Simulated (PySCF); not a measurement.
# 2,2-difluoropropane (C₃H₆F₂): NMR shifts at several levels of theory

Aim: compute the NMR shifts of 2,2-difluoropropane (C₃H₆F₂) (`CC(C)(F)F`) at several levels, and see how far they spread and what each costs.

Programs: PySCF 2.14.0, with density-fitted response routines of our own. Each step states its level of theory. These are calculated values for one molecule in the gas phase, unless marked as measured. Atoms are numbered from 0 throughout.

**Experimental background.**

From G. Saielli, R. Bini, A. Bagno, Computational 19F NMR. 2. Organic compounds, RSC Adv. 2014, ESI (exp. from Berger-Braun-Kalinowski 1994 and Everett 1995): ¹⁹F shift of F3, F4 against CFCl3 (phase not stated) -84.5 ppm.

The results are compared with them further down.

## (1) The starting structure

11 atoms, charge 0, multiplicity 1; geometry from: MMFF94s. The atoms were then displaced at random by about 0.03 Å, so the start is not that level's minimum.

Bonds of the start (Å): C0–C1 1.51, C1–C2 1.56, C1–F3 1.40, C1–F4 1.33, C0–H5 1.21, C0–H6 1.07, C0–H7 1.10, C2–H8 1.09, C2–H9 1.09, C2–H10 1.05.

## (2) Relaxing the molecule at PBE0-D3(BJ)/def2-SVP

The job: settings as JSON, then the geometry in Å.

```
{"job": {"xc": "PBE0", "basis": "def2-SVP", "d3": "d3bj", "grid": 1, "shake": 0.03, "kind": "geom"}, "charge": 0, "multiplicity": 1}
C      1.100860     0.683340    -0.074050
C      0.112600    -0.336780     0.442750
C     -1.220420    -0.467310    -0.355850
F      0.889170    -1.502040     0.420550
F     -0.168980    -0.079240     1.716600
H      0.544530     1.755120    -0.047530
H      1.981860     0.806450     0.515310
H      1.381150     0.569070    -1.134900
H     -1.748450     0.481160    -0.236650
H     -1.783230    -1.263500     0.132250
H     -0.991030    -0.731760    -1.347600
```

Launch:

```
$ OMP_NUM_THREADS=1 python probes_run.py task.json out
```

The driver reads the jobs from task.json and runs them one after another.

The log of the run:

```text
step   0  E = -317.04862568  max force = 0.069948
step   1  E = -317.06097708  max force = 0.021104
step   2  E = -317.06543974  max force = 0.007317
step   3  E = -317.06580016  max force = 0.002860
step   4  E = -317.06583199  max force = 0.001164
step   5  E = -317.06584035  max force = 0.000384
optimisation converged
```

It took 18 s on 1 thread of Arm Neoverse V1, shared host; peak memory 0.41 GiB.

Relaxation path:

| step | energy from step 0 (eV) | largest force component (eV/Å) |
| --- | --- | --- |
| 0 | 0.0000 | 3.5969 |
| 1 | -0.3361 | 1.0852 |
| 2 | -0.4575 | 0.3763 |
| 3 | -0.4673 | 0.1471 |
| 4 | -0.4682 | 0.0599 |
| 5 | -0.4684 | 0.0197 |

Close pairs (by a distance rule), those that changed most:

| bond | before (Å) | after (Å) | change (Å) |
| --- | --- | --- | --- |
| C0–H5 | 1.208 | 1.098 | -0.110 |
| C1–C2 | 1.559 | 1.508 | -0.052 |
| C2–H10 | 1.052 | 1.098 | +0.047 |
| C1–F3 | 1.400 | 1.365 | -0.035 |
| C1–F4 | 1.330 | 1.365 | +0.035 |
| C0–H6 | 1.067 | 1.098 | +0.031 |
| C2–H9 | 1.090 | 1.098 | +0.008 |
| C2–H8 | 1.092 | 1.098 | +0.006 |

The next job starts from the end point, and lists it.

| at the end point | value |
| --- | --- |
| point group (found at 0.08 Å tolerance) | C2v |
| rotational constants (GHz, main isotopes) | 5.193, 4.864, 4.843 |
| dipole moment (D) | 2.20 |

## (3) Shielding tensors: HF/pcSseg-2

The job: settings as JSON, then the geometry in Å.

```
{"job": {"kind": "nmr", "xc": "HF", "basis": "pcSseg-2", "pop": false}, "charge": 0, "multiplicity": 1}
C      1.264085     0.333251    -0.093346
C      0.018833    -0.340368     0.426362
C     -1.256222    -0.024047    -0.313803
F      0.212141    -1.691623     0.401843
F     -0.142218    -0.004912     1.739293
H      1.162991     1.424523    -0.025599
H      2.121740     0.014810     0.514229
H      1.442709     0.052320    -1.139804
H     -1.480065     1.049315    -0.246835
H     -2.080622    -0.590883     0.139543
H     -1.165310    -0.307886    -1.371003
```

Method: GIAO HF/pcSseg-2 NMR shielding, non-relativistic, gas phase.

The log of the run:

```text
final grid: 89064 points
cycle   1  E = -315.9898723989  dE =  7.230e-01  |g| = 7.647e-01  |ddm| = 2.000e+00
cycle   2  E = -316.0784188460  dE = -8.855e-02  |g| = 4.731e-01  |ddm| = 5.790e-01
cycle   3  E = -316.1124679288  dE = -3.405e-02  |g| = 6.126e-02  |ddm| = 1.943e-01
cycle   4  E = -316.1137487583  dE = -1.281e-03  |g| = 1.541e-02  |ddm| = 6.417e-02
cycle   5  E = -316.1138212469  dE = -7.249e-05  |g| = 3.842e-03  |ddm| = 1.587e-02
cycle   6  E = -316.1138268914  dE = -5.644e-06  |g| = 9.878e-04  |ddm| = 4.575e-03
cycle   7  E = -316.1138273663  dE = -4.750e-07  |g| = 2.493e-04  |ddm| = 1.510e-03
cycle   8  E = -316.1138274024  dE = -3.601e-08  |g| = 5.048e-05  |ddm| = 4.112e-04
cycle   9  E = -316.1138274035  dE = -1.170e-09  |g| = 1.396e-05  |ddm| = 7.213e-05
cycle  10  E = -316.1138274036  dE = -8.549e-11  |g| = 4.114e-06  |ddm| = 2.064e-05
converged SCF energy = -316.1138274036

GIAO shielding tensors (ppm)
atom      isotropic    diamagn.    paramagn.     s11        s22        s33       span
  0 C      165.866     240.420     -74.553    151.409    156.055    190.135     38.726
  1 C       78.678     236.863    -158.185     60.725     81.257     94.051     33.327
  2 C      165.859     240.463     -74.604    151.399    156.085    190.092     38.693
  3 F      322.777     469.063    -146.285    226.734    368.026    373.571    146.837
  4 F      323.423     469.084    -145.661    225.027    369.575    375.667    150.640
  5 H       30.344      30.250       0.094     26.770     28.350     35.913      9.143
  6 H       29.939      28.761       1.177     26.321     27.910     35.585      9.264
  7 H       30.351      30.265       0.086     26.739     28.395     35.919      9.180
  8 H       30.332      30.243       0.090     26.764     28.317     35.916      9.151
  9 H       29.934      28.780       1.154     26.314     27.909     35.579      9.264
 10 H       30.339      30.278       0.061     26.720     28.403     35.893      9.174
```

Wall time 12 s (1 thread of Arm Neoverse V1, shared host); peak memory 0.94 GiB.

The references, computed at this level on geometries of the same kind, shield at (ppm): ¹H TMS 31.68, ¹³C TMS 191.5, ¹⁹F CFCl3 245.3. Their shielding less the atom's gives the shift. The references are single molecules in the gas phase, so shifts against H2O, NH3, PH3, H3PO4 or CFCl3 are not on the usual liquid scales and can be off by tens of ppm. Atoms listed in one row are averaged.

| atoms | environment | σ (ppm) | δ (ppm) | measured |
| --- | --- | --- | --- | --- |
| C1 | fully substituted sp3 carbon bonded to 2 F | 78.7 | 112.8 | – |
| C0, C2 | methyl carbon | 165.9 | 25.6 | – |
| H5, H6, H7, H8, H9, H10 | hydrogen on a methyl carbon | 30.21 | 1.48 | – |
| F3, F4 | fluorine of a CF2 group | 323.1 | -77.8 | -84.5 |

Sources of the measured values: G. Saielli, R. Bini, A. Bagno, Computational 19F NMR. 2. Organic compounds, RSC Adv. 2014, ESI (exp. from Berger-Braun-Kalinowski 1994 and Everett 1995), against CFCl3.

## (4) Nuclear shieldings: LDA/pcSseg-2

The job, as its differences from that of step 3:

```diff
@@ -1,2 +1,2 @@
-{"job": {"kind": "nmr", "xc": "HF", "basis": "pcSseg-2", "pop": false}, "charge": 0, "multiplicity": 1}
+{"job": {"kind": "nmr", "xc": "LDA", "basis": "pcSseg-2", "pop": false}, "charge": 0, "multiplicity": 1}
 C      1.264085     0.333251    -0.093346
```

Level: GIAO LDA/pcSseg-2 NMR shielding, non-relativistic, gas phase.

The log of the run:

```text
coarse grid: 9152 points
cycle   1  E = -315.2855690130  dE =  3.677e-01  |g| = 7.951e-01  |ddm| = 2.167e+00
cycle   2  E = -315.0796082655  dE =  2.060e-01  |g| = 1.371e+00  |ddm| = 1.155e+00
cycle   3  E = -315.3980794624  dE = -3.185e-01  |g| = 1.583e-01  |ddm| = 7.694e-01
cycle   4  E = -315.4024120101  dE = -4.333e-03  |g| = 4.739e-02  |ddm| = 1.018e-01
cycle   5  E = -315.4028715435  dE = -4.595e-04  |g| = 4.894e-03  |ddm| = 2.880e-02
cycle   6  E = -315.4028751317  dE = -3.588e-06  |g| = 2.334e-03  |ddm| = 5.415e-03
final grid: 89064 points
cycle   7  E = -315.3979206362  dE = -1.179e-04  |g| = 7.425e-03  |ddm| = 4.828e-02
cycle   8  E = -315.3979015058  dE =  1.913e-05  |g| = 1.303e-02  |ddm| = 1.054e-02
cycle   9  E = -315.3979292061  dE = -2.770e-05  |g| = 1.314e-03  |ddm| = 6.998e-03
cycle  10  E = -315.3979294351  dE = -2.289e-07  |g| = 4.397e-04  |ddm| = 7.401e-04
cycle  11  E = -315.3979294759  dE = -4.086e-08  |g| = 2.657e-05  |ddm| = 2.560e-04
cycle  12  E = -315.3979294760  dE = -7.481e-11  |g| = 1.576e-05  |ddm| = 2.350e-05
converged SCF energy = -315.3979294760

GIAO shielding tensors (ppm)
atom      isotropic    diamagn.    paramagn.     s11        s22        s33       span
  0 C      153.498     246.034     -92.536    135.361    140.066    185.068     49.707
  1 C       42.501     235.975    -193.474     30.319     33.922     63.263     32.944
  2 C      153.490     246.058     -92.568    135.361    140.092    185.016     49.655
  3 F      254.985     469.730    -214.745    156.545    295.478    312.933    156.388
  4 F      255.784     469.782    -213.998    154.392    297.941    315.018    160.626
  5 H       29.400      29.927      -0.527     26.132     27.687     34.381      8.249
  6 H       29.162      29.293      -0.130     26.118     27.257     34.112      7.994
  7 H       29.411      29.945      -0.534     26.102     27.737     34.394      8.293
  8 H       29.391      29.920      -0.529     26.129     27.656     34.387      8.259
  9 H       29.158      29.300      -0.143     26.112     27.256     34.106      7.994
 10 H       29.398      29.950      -0.552     26.083     27.744     34.366      8.284
```

It took 27 s on 1 thread of Arm Neoverse V1, shared host; peak memory 0.84 GiB.

Key values: δ C1 137.8, C0 26.8, F3 -117.1, H5 1.45 ppm (means over like atoms).

## (5) Shielding tensors: PBE/pcSseg-2

The job, as its differences from that of step 4:

```diff
@@ -1,2 +1,2 @@
-{"job": {"kind": "nmr", "xc": "LDA", "basis": "pcSseg-2", "pop": false}, "charge": 0, "multiplicity": 1}
+{"job": {"kind": "nmr", "xc": "PBE", "basis": "pcSseg-2", "pop": false}, "charge": 0, "multiplicity": 1}
 C      1.264085     0.333251    -0.093346
```

With the program's defaults for keys left out, this is: GIAO PBE/pcSseg-2 NMR shielding, non-relativistic, gas phase.

The log of the run:

```text
coarse grid: 9152 points
cycle   1  E = -317.2977687265  dE =  3.747e-01  |g| = 8.051e-01  |ddm| = 2.027e+00
cycle   2  E = -317.0885155374  dE =  2.093e-01  |g| = 1.394e+00  |ddm| = 1.216e+00
cycle   3  E = -317.4096624625  dE = -3.211e-01  |g| = 1.563e-01  |ddm| = 8.178e-01
cycle   4  E = -317.4141750455  dE = -4.513e-03  |g| = 4.559e-02  |ddm| = 1.058e-01
cycle   5  E = -317.4146111549  dE = -4.361e-04  |g| = 4.735e-03  |ddm| = 2.771e-02
cycle   6  E = -317.4146144316  dE = -3.277e-06  |g| = 1.980e-03  |ddm| = 4.666e-03
final grid: 89064 points
cycle   7  E = -317.4162283575  dE = -1.524e-04  |g| = 1.331e-02  |ddm| = 5.638e-02
cycle   8  E = -317.4161525304  dE =  7.583e-05  |g| = 2.453e-02  |ddm| = 1.860e-02
cycle   9  E = -317.4162625364  dE = -1.100e-04  |g| = 2.187e-03  |ddm| = 1.204e-02
cycle  10  E = -317.4162632745  dE = -7.381e-07  |g| = 6.563e-04  |ddm| = 1.478e-03
cycle  11  E = -317.4162633586  dE = -8.410e-08  |g| = 4.476e-05  |ddm| = 3.912e-04
cycle  12  E = -317.4162633588  dE = -2.170e-10  |g| = 3.147e-05  |ddm| = 6.547e-05
converged SCF energy = -317.4162633588

GIAO shielding tensors (ppm)
atom      isotropic    diamagn.    paramagn.     s11        s22        s33       span
  0 C      152.810     245.381     -92.571    136.143    140.118    182.169     46.026
  1 C       45.793     236.108    -190.314     34.851     36.499     66.030     31.179
  2 C      152.797     245.406     -92.609    136.138    140.139    182.115     45.977
  3 F      260.858     470.378    -209.520    162.276    303.584    316.714    154.438
  4 F      261.622     470.440    -208.818    160.168    307.377    317.322    157.153
  5 H       29.820      30.465      -0.645     26.636     28.154     34.671      8.035
  6 H       29.595      29.409       0.186     26.643     27.771     34.370      7.727
  7 H       29.830      30.479      -0.649     26.605     28.202     34.683      8.078
  8 H       29.810      30.457      -0.646     26.632     28.124     34.676      8.044
  9 H       29.590      29.423       0.167     26.637     27.770     34.363      7.726
 10 H       29.817      30.489      -0.672     26.587     28.208     34.656      8.069
```

Run time: 32 s. Hardware: 1 thread of Arm Neoverse V1, shared host; peak memory 0.72 GiB.

This run: δ C1 133.6, C0 26.6, F3 -118.3, H5 1.43 ppm (means over like atoms).

## (6) NMR shieldings: BLYP/pcSseg-2

The job, as its differences from that of step 5:

```diff
@@ -1,2 +1,2 @@
-{"job": {"kind": "nmr", "xc": "PBE", "basis": "pcSseg-2", "pop": false}, "charge": 0, "multiplicity": 1}
+{"job": {"kind": "nmr", "xc": "BLYP", "basis": "pcSseg-2", "pop": false}, "charge": 0, "multiplicity": 1}
 C      1.264085     0.333251    -0.093346
```

Level: GIAO BLYP/pcSseg-2 NMR shielding, non-relativistic, gas phase.

The log of the run:

```text
coarse grid: 9152 points
cycle   1  E = -317.5548027159  dE =  3.764e-01  |g| = 8.657e-01  |ddm| = 2.009e+00
cycle   2  E = -317.2969202592  dE =  2.579e-01  |g| = 1.535e+00  |ddm| = 1.331e+00
cycle   3  E = -317.6806881160  dE = -3.838e-01  |g| = 1.721e-01  |ddm| = 9.228e-01
cycle   4  E = -317.6860001074  dE = -5.312e-03  |g| = 5.302e-02  |ddm| = 1.181e-01
cycle   5  E = -317.6866081207  dE = -6.080e-04  |g| = 5.119e-03  |ddm| = 3.317e-02
cycle   6  E = -317.6866120000  dE = -3.879e-06  |g| = 1.639e-03  |ddm| = 4.484e-03
final grid: 89064 points
cycle   7  E = -317.6885994655  dE = -1.297e-04  |g| = 1.146e-02  |ddm| = 5.412e-02
cycle   8  E = -317.6885441235  dE =  5.534e-05  |g| = 2.144e-02  |ddm| = 1.526e-02
cycle   9  E = -317.6886220325  dE = -7.791e-05  |g| = 1.662e-03  |ddm| = 1.026e-02
cycle  10  E = -317.6886224307  dE = -3.982e-07  |g| = 5.772e-04  |ddm| = 1.091e-03
cycle  11  E = -317.6886225023  dE = -7.155e-08  |g| = 5.387e-05  |ddm| = 3.686e-04
cycle  12  E = -317.6886225026  dE = -3.636e-10  |g| = 3.327e-05  |ddm| = 6.219e-05
cycle  13  E = -317.6886225028  dE = -1.701e-10  |g| = 8.977e-06  |ddm| = 2.202e-05
converged SCF energy = -317.6886225028

GIAO shielding tensors (ppm)
atom      isotropic    diamagn.    paramagn.     s11        s22        s33       span
  0 C      147.947     242.676     -94.729    131.115    134.940    177.785     46.670
  1 C       40.421     234.247    -193.826     29.116     31.840     60.308     31.192
  2 C      147.933     242.705     -94.772    131.111    134.959    177.730     46.619
  3 F      261.254     471.277    -210.024    161.690    303.991    318.080    156.390
  4 F      262.016     471.336    -209.321    159.565    308.684    317.797    158.232
  5 H       29.980      30.440      -0.460     26.931     28.384     34.626      7.695
  6 H       29.753      29.641       0.112     26.939     28.026     34.294      7.355
  7 H       29.990      30.452      -0.463     26.901     28.432     34.637      7.737
  8 H       29.971      30.433      -0.462     26.927     28.355     34.630      7.703
  9 H       29.748      29.651       0.097     26.933     28.024     34.288      7.355
 10 H       29.977      30.460      -0.483     26.882     28.437     34.611      7.729
```

Wall time 34 s (1 thread of Arm Neoverse V1, shared host); peak memory 0.72 GiB.

This run: δ C1 134.6, C0 27.1, F3 -118.5, H5 1.47 ppm (means over like atoms).

## (7) Shielding tensors: BP86/pcSseg-2

The job, as its differences from that of step 6:

```diff
@@ -1,2 +1,2 @@
-{"job": {"kind": "nmr", "xc": "BLYP", "basis": "pcSseg-2", "pop": false}, "charge": 0, "multiplicity": 1}
+{"job": {"kind": "nmr", "xc": "BP86", "basis": "pcSseg-2", "pop": false}, "charge": 0, "multiplicity": 1}
 C      1.264085     0.333251    -0.093346
```

With the program's defaults for keys left out, this is: GIAO BP86/pcSseg-2 NMR shielding, non-relativistic, gas phase.

The log of the run:

```text
coarse grid: 9152 points
cycle   1  E = -317.6465553470  dE =  3.767e-01  |g| = 8.153e-01  |ddm| = 2.026e+00
cycle   2  E = -317.4360379235  dE =  2.105e-01  |g| = 1.413e+00  |ddm| = 1.136e+00
cycle   3  E = -317.7591919681  dE = -3.232e-01  |g| = 1.592e-01  |ddm| = 7.566e-01
cycle   4  E = -317.7639500682  dE = -4.758e-03  |g| = 4.468e-02  |ddm| = 1.064e-01
cycle   5  E = -317.7643706871  dE = -4.206e-04  |g| = 5.062e-03  |ddm| = 2.692e-02
cycle   6  E = -317.7643745797  dE = -3.893e-06  |g| = 2.201e-03  |ddm| = 4.866e-03
final grid: 89064 points
cycle   7  E = -317.7639499135  dE = -1.505e-04  |g| = 6.215e-03  |ddm| = 5.543e-02
cycle   8  E = -317.7639379299  dE =  1.198e-05  |g| = 9.691e-03  |ddm| = 8.390e-03
cycle   9  E = -317.7639572346  dE = -1.930e-05  |g| = 1.365e-03  |ddm| = 5.481e-03
cycle  10  E = -317.7639574088  dE = -1.742e-07  |g| = 5.714e-04  |ddm| = 7.837e-04
cycle  11  E = -317.7639574753  dE = -6.653e-08  |g| = 4.162e-05  |ddm| = 2.795e-04
cycle  12  E = -317.7639574755  dE = -1.967e-10  |g| = 2.586e-05  |ddm| = 4.207e-05
converged SCF energy = -317.7639574755

GIAO shielding tensors (ppm)
atom      isotropic    diamagn.    paramagn.     s11        s22        s33       span
  0 C      152.434     245.138     -92.704    135.928    139.924    181.449     45.521
  1 C       45.675     236.582    -190.907     34.585     36.769     65.672     31.088
  2 C      152.421     245.163     -92.743    135.923    139.945    181.395     45.472
  3 F      262.428     469.915    -207.486    164.034    305.449    317.801    153.767
  4 F      263.192     469.967    -206.775    161.962    308.936    318.678    156.716
  5 H       29.872      30.444      -0.572     26.710     28.218     34.688      7.978
  6 H       29.639      29.457       0.183     26.699     27.839     34.380      7.681
  7 H       29.882      30.459      -0.577     26.680     28.266     34.700      8.019
  8 H       29.863      30.436      -0.573     26.706     28.189     34.693      7.987
  9 H       29.635      29.470       0.165     26.693     27.837     34.374      7.681
 10 H       29.869      30.468      -0.599     26.662     28.272     34.673      8.011
```

Run time: 32 s. Hardware: 1 thread of Arm Neoverse V1, shared host; peak memory 0.72 GiB.

In short: δ C1 133.5, C0 26.7, F3 -118.9, H5 1.44 ppm (means over like atoms).

## (8) Shielding tensors: OPBE/pcSseg-2

The job, as its differences from that of step 7:

```diff
@@ -1,2 +1,2 @@
-{"job": {"kind": "nmr", "xc": "BP86", "basis": "pcSseg-2", "pop": false}, "charge": 0, "multiplicity": 1}
+{"job": {"kind": "nmr", "xc": "OPBE", "basis": "pcSseg-2", "pop": false}, "charge": 0, "multiplicity": 1}
 C      1.264085     0.333251    -0.093346
```

Level: GIAO OPBE/pcSseg-2 NMR shielding, non-relativistic, gas phase.

The log of the run:

```text
coarse grid: 9152 points
cycle   1  E = -317.5003388338  dE =  3.652e-01  |g| = 7.955e-01  |ddm| = 2.049e+00
cycle   2  E = -317.3142817708  dE =  1.861e-01  |g| = 1.342e+00  |ddm| = 1.286e+00
cycle   3  E = -317.6080962332  dE = -2.938e-01  |g| = 1.416e-01  |ddm| = 8.499e-01
cycle   4  E = -317.6120447384  dE = -3.949e-03  |g| = 4.406e-02  |ddm| = 1.063e-01
cycle   5  E = -317.6124669086  dE = -4.222e-04  |g| = 4.322e-03  |ddm| = 2.701e-02
cycle   6  E = -317.6124695414  dE = -2.633e-06  |g| = 1.690e-03  |ddm| = 4.228e-03
final grid: 89064 points
cycle   7  E = -317.6063698004  dE = -3.101e-04  |g| = 1.526e-02  |ddm| = 8.447e-02
cycle   8  E = -317.6063350601  dE =  3.474e-05  |g| = 2.067e-02  |ddm| = 2.274e-02
cycle   9  E = -317.6064052620  dE = -7.020e-05  |g| = 2.473e-03  |ddm| = 1.432e-02
cycle  10  E = -317.6064061004  dE = -8.384e-07  |g| = 9.564e-04  |ddm| = 1.601e-03
cycle  11  E = -317.6064063127  dE = -2.124e-07  |g| = 8.404e-05  |ddm| = 7.007e-04
cycle  12  E = -317.6064063139  dE = -1.139e-09  |g| = 1.583e-05  |ddm| = 5.980e-05
cycle  13  E = -317.6064063139  dE = -4.400e-11  |g| = 5.560e-06  |ddm| = 1.565e-05
converged SCF energy = -317.6064063139

GIAO shielding tensors (ppm)
atom      isotropic    diamagn.    paramagn.     s11        s22        s33       span
  0 C      158.972     248.583     -89.611    143.804    147.499    185.613     41.809
  1 C       55.818     238.672    -182.854     45.443     46.456     75.556     30.113
  2 C      158.959     248.604     -89.646    143.796    147.519    185.561     41.765
  3 F      271.348     470.634    -199.286    174.809    314.013    325.221    150.412
  4 F      272.057     470.713    -198.656    172.855    316.759    326.558    153.703
  5 H       29.883      30.817      -0.934     26.565     28.154     34.931      8.367
  6 H       29.655      29.073       0.582     26.547     27.763     34.654      8.108
  7 H       29.892      30.829      -0.937     26.534     28.201     34.942      8.408
  8 H       29.874      30.808      -0.934     26.561     28.124     34.936      8.375
  9 H       29.650      29.099       0.551     26.540     27.761     34.648      8.108
 10 H       29.880      30.847      -0.968     26.516     28.207     34.916      8.400
```

It took 34 s on 1 thread of Arm Neoverse V1, shared host; peak memory 0.72 GiB.

Key values: δ C1 128.6, C0 25.4, F3 -116.6, H5 1.39 ppm (means over like atoms).

(Part 1 of 2 ends here.)
